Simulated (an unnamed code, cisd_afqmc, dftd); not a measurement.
System: CH6Si, charge 0, singlet. CH6Si (methylsilane, SMILES [SiH3]C).
B3LYP-D3(BJ)/def2-TZVP minimum from the unnamed code:
```
Si
H 1 1.4834
H 1 1.4834 2 108.30
H 1 1.4834 2 108.30 3 -117.24
C 1 1.8761 2 110.62 4 -121.38
H 5 1.0915 1 110.87 2 60.00
H 5 1.0915 6 108.04 1 -121.68
H 5 1.0915 6 108.04 7 -116.65
```
Charge 0, spin multiplicity 1.

Property: enthalpy of formation at 298 K (by atomisation, with harmonic B3LYP-D3(BJ) thermal terms and the atoms' measured values of the G2/97 table; no spin-orbit terms), in kcal/mol. UHF or UKS for unpaired electrons; spin-orbit terms are left out. Cores are frozen in correlated methods. Rows without X2C or -DK are non-relativistic. The Monte Carlo rows (phaseless AFQMC, CISD trial, step 0.005/hartree) carry one-sigma bars that omit the constraint's bias. Outlying blocks are dropped, and bars are widened where a walk drifts. Over all cases where full CI ran beside it in this data, AFQMC minus full CI had a median of +0.1 mEh and passed +0.4 mEh in a tenth of the cases. CBS(X,Y): correlation extrapolated as X^-3, Hartree-Fock from the larger set (Q,5: extrapolated as (X+1)exp(-9√X)). A bracket is a step between two methods taken in the basis named. The functionals are non-relativistic, so their misses hold any scalar relativity. Double hybrids freeze cores in their MP2 part. '+ core + X2C': CCSD(T) terms for core correlation (cc-pwCVTZ, 1s frozen past Ne) and scalar relativity (cc-pVTZ-DK). Where a partner has so few electrons that a lower coupled-cluster level is exact, that level stands in.

Measured: -7.0 kcal/mol, -29.3 kJ/mol (G2/97 table in ASE (Curtiss et al.)); atomic spin-orbit terms, which the calculations lack, would raise the computed values.

```
level                                                                                        program  enthalpy of formation at 298 K (kcal/mol)  error against that value
------------------------------------------------------------------------------------  --------------  -----------------------------------------  ------------------------
HF/cc-pV(Q+d)Z                                                                               unnamed                                      130.9                     137.9
B2PLYP-D3(BJ)/def2-TZVPD                                                             unnamed + dftd3                                       -0.4                       6.6
B2GP-PLYP-D3(BJ)/def2-TZVPD                                                          unnamed + dftd3                                        1.1                       8.1
CCSD(T)/CBS(cc-pV(T+d)Z,cc-pV(Q+d)Z)                                                         unnamed                                       -8.5                      -1.5
CCSDT(Q)/cc-pV(D+d)Z                                                                         unnamed                                       33.5                      40.5
AFQMC/CISD/cc-pV(D+d)Z                                                                    cisd_afqmc                                 33.2 ± 0.3                      40.2
CCSD(T)/CBS(cc-pV(Q+d)Z,cc-pV(5+d)Z) + [CCSDT(Q) - CCSD(T)]/cc-pV(D+d)Z + core + X2C         unnamed                                       -7.8                      -0.8
CCSD(T)/CBS(cc-pV(Q+d)Z,cc-pV(5+d)Z) + [CCSDT(Q) - CCSD(T)]/cc-pV(T+d)Z + core + X2C         unnamed                                       -7.6                      -0.6
```
